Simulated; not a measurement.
## Decomposition energies in Re–B by the lever rule

Theory: DFT PBE, scalar-relativistic, plane waves, PAW.

Formation energies are uncorrected and refer to the lowest elemental structures computed at the same level. All energies are static (0 K, no zero-point motion). For metals, differences of a few meV/atom aren't resolved. Spin–orbit coupling is left out.

```
phase  x(B)  space group  structures tried  ΔE_f (eV/atom)
 Re3B   1/4         Cmcm                 6         -0.2061
 Re2B   1/3         Pnnm                 2          0.0322
Re3B2   2/5         R-3m                 2          0.1263
  ReB   1/2         C2/c                 2          0.1529
Re2B3   3/5         R-3m                 2          0.1150
 ReB2   2/3     P6_3/mmc                 4         -0.4315
 ReB3   3/4           Cm                 4         -0.0808
```

The comparison covers the computed candidates alone.

Is Re3B2 stable? If not, write the decomposition and its energy.

Tie lines that bracket it give Re3B–ReB2 -0.287, Re–ReB2 -0.259, Re3B–ReB3 -0.169 eV/atom; the lowest counts. The hull vertices on either side are Re3B (x = 1/4, -0.2061 eV/atom) and ReB2 (x = 2/3, -0.4315 eV/atom). The lever rule gives the share of atoms in ReB2: w = (2/5 − 1/4) / (2/3 − 1/4) = 9/25. The tie line at x = 2/5 lies at 16/25 × (-0.2061) + 9/25 × (-0.4315) = -0.2873 eV/atom. Re3B2 itself is at 0.1263, which is 414 meV/atom above the line, so it is unstable even among these phases. The reaction is 5 Re3B2 → 3 ReB2 + 4 Re3B, with 0.414 eV × 25 atoms = 10.34 eV released as written (199 kJ per mole of Re3B2).

By how much could the energy of Re3B rise before it left the hull?

Take it out and draw the hull of the rest. The hull vertices on either side are Re (x = 0, 0.0000 eV/atom) and ReB2 (x = 2/3, -0.4315 eV/atom). The lever rule gives the share of atoms in ReB2: w = (1/4 − 0) / (2/3 − 0) = 3/8. The tie line at x = 1/4 lies at 5/8 × (0.0000) + 3/8 × (-0.4315) = -0.1618 eV/atom. Re3B lies at -0.2061, so its margin among these phases is 44 meV/atom.

What are the chemical potentials where Re3B and ReB2 coexist?

The tie line between them has slope (-0.4315 − (-0.2061)) / (2/3 − 1/4) = -0.541 eV. Its intercepts give Δμ(Re) = -0.07 eV at x = 0 and Δμ(B) = -0.61 eV at x = 1, counted from the elements.

Timing: 29 of the runs behind this (inputs of 2 to 12 atoms) took 0.82 s to 3.9 min of wall time each (median 44 s), on 1 to 8 threads of various AMD EPYC, Arm Neoverse and Intel Xeon processors (where recorded). Launch command of the longest: `dft run input.yaml --threads 1 --pin off --max-ram 2560MiB --backend cpu --events-out ev --progress --plain --runs-dir out`. Some hosts were shared with other jobs. The program was a development build.
